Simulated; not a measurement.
# AlSiH+ (quartet): one geometry, many settings

Aim: run AlSiH+ (quartet) at one geometry under a spread of methods and options, and see what each costs and gives.

The runs use an electronic-structure code, Gaussian basis; the settings change from run to run.

25 further runs of the same task are left out: 4 for a known fault of the program, 6 that didn't finish, 15 set aside as unsound or not needed. Runs told in other sessions of the task aren't counted.

### 1 The system

The geometry is a PBE0/def2-TZVP stationary point (not a proven minimum) of the parent state, kept for this charge and spin.

3 atoms, charge 1, spin multiplicity 4.

Atoms are counted from 1 here; the program's logs count them from 0.

Bond lengths: Si1–Al2 2.333 Å, Al2–H3 1.599 Å. Angles: Si1–Al2–H3 180.0°.

### 2 CASCI(15,9)/STO-3G

in.yaml

```yaml
crystal:
  periodic: [false, false, false]
  atoms:
    - {symbol: Si, position_ang: [0.000000, 0.000000, 2.088600]}
    - {symbol: Al, position_ang: [0.000000, 0.000000, -0.244867]}
    - {symbol: H, position_ang: [0.000000, 0.000000, -1.843733]}
basis:
  gaussian: {orbitals: STO-3G}
total_charge: 1
magnetization: {spin_polarized: false, initial_magnetization: 3}
correlation: {active_space: {window: {electrons: 15, orbitals: 9}, fixed_orbitals: true, states: [{multiplicity: 4, weights: [1, 0.5, 1]}], root: 1}}
```

Command:

```bash
$ dft run in.yaml --threads 1 --pin off --events-out ev --progress --plain --max-ram 2393MiB
```

The program printed:

```text
Functional definition: HF
  name "HF"
  cite "Fock, Z. Phys. 61, 126 (1930) doi:10.1007/BF01340294"
  parent pbe
  exchange = exact_x
  correlation = 0
305 factors; integrals over basis functions are off by at most 2.6e-8 eV
mean field evaluation 1: about -14282.1088 eV, gradient 1.0e1 eV
mean field evaluation 2: about -14282.1083 eV, gradient 1.0e1 eV
mean field evaluation 4: about -14283.4563 eV, gradient 2.9e0 eV
mean field evaluation 8: about -14283.7956 eV, gradient 4.8e-4 eV
mean field -14283.79489648 eV, -524.9197805417 hartree, gradient 9.0e-6 eV, S^2 3.750000; 0 other end points of the search recorded, 0 dependent functions left out
reference -14283.79489648 eV, -524.9197805417 hartree; 15, 12 occupied and 4, 7 virtual orbitals, 305 factors
state -14283.79576501 eV, -524.9198124595 hartree
state -14276.47538532 eV, -524.6507934680 hartree
state -14272.74465147 eV, -524.5136915276 hartree
WARN: the results are in doubt because the space or a class takes a part of the degenerate orbitals at -110.4398 eV
Total energy: -14276.47538532 eV, -524.6507934680 hartree
In doubt: the space or a class takes a part of the degenerate orbitals at -110.4398 eV
```

Run time: 0.12 s. Hardware: 1 thread of Arm Neoverse V1, shared host.

From the report: 24 determinants; active occupations (of the averaged states) 2.00, 2.00, 2.00, 2.00, 2.00, 1.40, 1.40, 1.20, 1.00. The program marks this result as in doubt; its last lines say why.

### 3 NEVPT2(5,5)/cc-pVDZ

in.yaml

```yaml
crystal:
  periodic: [false, false, false]
  atoms:
    - {symbol: Si, position_ang: [0.000000, 0.000000, 2.088600]}
    - {symbol: Al, position_ang: [0.000000, 0.000000, -0.244867]}
    - {symbol: H, position_ang: [0.000000, 0.000000, -1.843733]}
basis:
  gaussian: {orbitals: cc-pVDZ}
total_charge: 1
magnetization: {spin_polarized: false, initial_magnetization: 3}
correlation: {method: sc_nevpt2, electrons: all, active_space: {window: {electrons: 5, orbitals: 5}, states: [{multiplicity: 4, weights: [0.5, 1, 1, 0.5]}, {multiplicity: 6, weights: [1]}], root: 1}}
output: {forces: true}
```

The command is unchanged.

The program printed (excerpt; [...] marks lines left out):

```text
Functional definition: HF
  name "HF"
  cite "Fock, Z. Phys. 61, 126 (1930) doi:10.1007/BF01340294"
  parent pbe
[...]
746 factors; integrals over basis functions are off by at most 2.1e-7 eV
[...]
mean field -14451.62963318 eV, -531.0875933528 hartree, gradient 9.9e-7 eV, S^2 3.750000; 0 other end points of the search recorded, 0 dependent functions left out
reference -14451.62963318 eV, -531.0875933528 hartree; 15, 12 occupied and 26, 29 virtual orbitals, 746 factors
state -14451.55411441 eV, -531.0848180893 hartree
state -14448.42885521 eV, -530.9699669321 hartree
state -14448.42051750 eV, -530.9696605268 hartree
state -14446.75427740 eV, -530.9084273326 hartree
state -14451.55411441 eV, -531.0848180893 hartree; corrected -14454.31078573 eV, -531.1861238919 hartree
state -14448.42885521 eV, -530.9699669321 hartree; corrected -14450.97599153 eV, -531.0635724655 hartree
state -14448.42051750 eV, -530.9696605268 hartree; corrected -14450.86798843 eV, -531.0596034245 hartree
state -14446.75427740 eV, -530.9084273326 hartree; corrected -14449.15825946 eV, -530.9967720440 hartree
state -14444.77309779 eV, -530.8356203248 hartree
state -14444.77309779 eV, -530.8356203248 hartree; corrected -14446.62530073 eV, -530.9036875275 hartree
[...]
WARN: the results are in doubt because the forces break the atoms' symmetry
Total energy: -14450.97599153 eV, -531.0635724655 hartree
Atom 0 at     0.000000     0.000000     2.088600 Å, force    -0.066657     0.000001     2.709022 eV/Å
Atom 1 at     0.000000     0.000000    -0.244867 Å, force     0.163940    -0.000002    -3.400450 eV/Å
Atom 2 at     0.000000     0.000000    -1.843733 Å, force    -0.097283     0.000001     0.691428 eV/Å
Dipole moment:    -0.024692     0.000000     0.485841 e Å
In doubt: the forces break the atoms' symmetry
```

Run time: 2.8 s. Hardware: 1 thread of Arm Neoverse V1, shared host.

From the report: 25 determinants; active occupations (of the averaged states) 1.64, 0.99, 0.82, 0.80, 0.76. Mind the lines of doubt at the end of the log.

### 4 CCSDT(Q) on ROHF/cc-pVDZ

in.yaml

```yaml
crystal:
  periodic: [false, false, false]
  atoms:
    - {symbol: Si, position_ang: [0.000000, 0.000000, 2.088600]}
    - {symbol: Al, position_ang: [0.000000, 0.000000, -0.244867]}
    - {symbol: H, position_ang: [0.000000, 0.000000, -1.843733]}
basis:
  gaussian: {orbitals: cc-pVDZ}
total_charge: 1
magnetization: {spin_polarized: false, initial_magnetization: 3}
correlation: {method: ccsdt_q, electrons: valence}
scf: {lower_state_search: light}
```

Same command.

The program printed (excerpt; [...] marks lines left out):

```text
Functional definition: HF
  name "HF"
  cite "Fock, Z. Phys. 61, 126 (1930) doi:10.1007/BF01340294"
  parent pbe
[...]
746 factors; integrals over basis functions are off by at most 2.1e-7 eV
[...]
mean field -14451.62963318 eV, -531.0875933528 hartree, gradient 9.9e-7 eV, S^2 3.750000; 1 other end points of the search recorded, 0 dependent functions left out
[...]
determinant -14451.62963318 eV, -531.0875933528 hartree, with singles and doubles -14454.82231986 eV, -531.2049224245 hartree
determinant -14448.29490349 eV, -530.9650442974 hartree, with singles and doubles -14451.47749847 eV, -531.0820025055 hartree
10 core orbitals not correlated: weight in the atoms' cores, before any rotation towards them, 1.000 or more for the frozen orbitals, at most 0.000 for the correlated occupied ones
reference -14451.62963318 eV, -531.0875933528 hartree; 5, 2 occupied and 26, 29 virtual orbitals, 746 factors
second order -2.41584374 eV of doubles, -0.02035218 eV of singles
cycle   1  -2.92489144 eV  change   -4.9e-1 eV  update   7.9e-2
[...]
cycle  16  -3.35521590 eV  change    5.7e-8 eV  update   7.6e-7
perturbative correction -0.00722706 eV, -0.0002655895 hartree
Total energy: -14454.99207613 eV, -531.2111608523 hartree
```

Run time: 5.5 s. Hardware: 1 thread of Arm Neoverse V1, shared host.

From the report: correlation -3.3624 eV; T1 0.048; largest double amplitude 0.07.

### 5 CCSDT/cc-pVDZ

in.yaml: that of step 4 with these lines changed.

```diff
@@ -9,4 +9,4 @@
 total_charge: 1
-magnetization: {spin_polarized: false, initial_magnetization: 3}
-correlation: {method: ccsdt_q, electrons: valence}
-scf: {lower_state_search: light}
+magnetization: {spin_polarized: true, initial_magnetization: 3}
+hamiltonian: {xc: {name: PBE0}}
+correlation: {method: ccsdt, electrons: outside_noble_gas, diis_vectors: 1}
```

Same command.

The program printed (excerpt; [...] marks lines left out):

```text
Functional definition: PBE0
  name "PBE0"
  cite "Adamo & Barone, J. Chem. Phys. 110, 6158 (1999) doi:10.1063/1.478522"
  cite "Perdew, Burke & Ernzerhof, Phys. Rev. Lett. 77, 3865 (1996) doi:10.1103/PhysRevLett.77.3865"
  parent pbe
[...]
746 factors; integrals over basis functions are off by at most 2.1e-7 eV
[...]
mean field -14473.16435213 eV, -531.8789796778 hartree, gradient 3.3e-6 eV, S^2 3.752684; 0 other end points of the search recorded, 0 dependent functions left out
10 core orbitals not correlated: weight in the atoms' cores, before any rotation towards them, 1.000 or more for the frozen orbitals, at most 0.000 for the correlated occupied ones
reference -14451.35443622 eV, -531.0774800512 hartree; 5, 2 occupied and 26, 29 virtual orbitals, 746 factors
second order -2.65863338 eV of doubles, -0.13185653 eV of singles
cycle   1  -3.22903056 eV  change   -4.4e-1 eV  update   7.1e-2
[...]
cycle  33  -3.56509315 eV  change    1.7e-8 eV  update   6.6e-7
Total energy: -14454.91952937 eV, -531.2084948080 hartree
```

Wall time 5.5 s (1 thread of Arm Neoverse V1, shared host).

From the report: ⟨S²⟩ of the determinant 3.753 (pure quartet: 3.75); correlation -3.5651 eV; T1 0.018; largest double amplitude 0.07. The orbitals are Kohn-Sham ones, so correlation energy and T1 don't compare with those on Hartree-Fock orbitals.

### 6 CCSDT(Q) on ROHF/def2-mTZVP

in.yaml

```yaml
crystal:
  periodic: [false, false, false]
  atoms:
    - {symbol: Si, position_ang: [0.000000, 0.000000, 2.088600]}
    - {symbol: Al, position_ang: [0.000000, 0.000000, -0.244867]}
    - {symbol: H, position_ang: [0.000000, 0.000000, -1.843733]}
basis:
  gaussian: {orbitals: def2-mTZVP}
total_charge: 1
magnetization: {spin_polarized: false, initial_magnetization: 3}
correlation: {method: ccsdt_q, electrons: outside_noble_gas}
```

Launched as before.

The program printed (excerpt; [...] marks lines left out):

```text
Functional definition: HF
  name "HF"
  cite "Fock, Z. Phys. 61, 126 (1930) doi:10.1007/BF01340294"
  parent pbe
[...]
693 factors; integrals over basis functions are off by at most 2.3e-7 eV
[...]
mean field -14451.49678838 eV, -531.0827113965 hartree, gradient 3.2e-6 eV, S^2 3.750000; 1 other end points of the search recorded, 0 dependent functions left out
determinant -14451.49678838 eV, -531.0827113965 hartree, with singles and doubles -14454.14109755 eV, -531.1798879664 hartree
determinant -14448.19013549 eV, -530.9611941444 hartree, with singles and doubles -14450.92236189 eV, -531.0616016126 hartree
10 core orbitals not correlated: weight in the atoms' cores, before any rotation towards them, 1.000 or more for the frozen orbitals, at most 0.000 for the correlated occupied ones
reference -14451.49678838 eV, -531.0827113965 hartree; 5, 2 occupied and 32, 35 virtual orbitals, 693 factors
second order -1.97799041 eV of doubles, -0.02136649 eV of singles
cycle   1  -2.39200529 eV  change   -3.9e-1 eV  update   7.7e-2
[...]
cycle  19  -2.82615522 eV  change   -4.0e-7 eV  update   1.8e-7
perturbative correction -0.00571425 eV, -0.0002099948 hartree
Total energy: -14454.32865785 eV, -531.1867806800 hartree
```

Run time: 10 s. Hardware: 1 thread of Arm Neoverse V1, shared host.

From the report: correlation -2.8319 eV; T1 0.054; largest double amplitude 0.07.

### 7 The runs in one table

Where basis and cores are those of an earlier UCCSDT(Q)/cc-pVDZ run (-14454.9925 eV), and the records show the same count of frozen orbitals and kind of state, the miss against it is given; a blank cell means that this couldn't be shown. † marks a result that the program doubts.

```csv
level,correlated,functions,energy (eV),from UCCSDT(Q) (meV),time
"CASCI(15,9)/STO-3G (excited root 1 of an average) †",,19,-14276.4754,,0.12 s
"NEVPT2(5,5)/cc-pVDZ (excited root 1 of an average) †",all,41,-14450.9760,,2.8 s
CCSDT(Q) on ROHF/cc-pVDZ,valence,41,-14454.9921,0.4,5.5 s
CCSDT/cc-pVDZ (on PBE0 orbitals),outside noble gas,41,-14454.9195,73.0,5.5 s
CCSDT(Q) on ROHF/def2-mTZVP,outside noble gas,47,-14454.3287,,10 s
```

### 8 Outcome

| quantity | value |
| --- | --- |
| runs | 5 |
| quickest | CASCI(15,9)/STO-3G (excited root 1 of an average) †, 0.12 s |
| slowest | CCSDT(Q) on ROHF/def2-mTZVP, 10 s |

Total energies in different bases, with other cores or another treatment of relativity can't be set against each other. CCSDT(Q) on ROHF/def2-mTZVP took 83 times as long as CASCI(15,9)/STO-3G (excited root 1 of an average) †; the jobs differ in more than the method. Among the correlated runs with a miss given, it spans +0 to +73 meV. Cores frozen from Kohn-Sham orbitals shift the total energy.
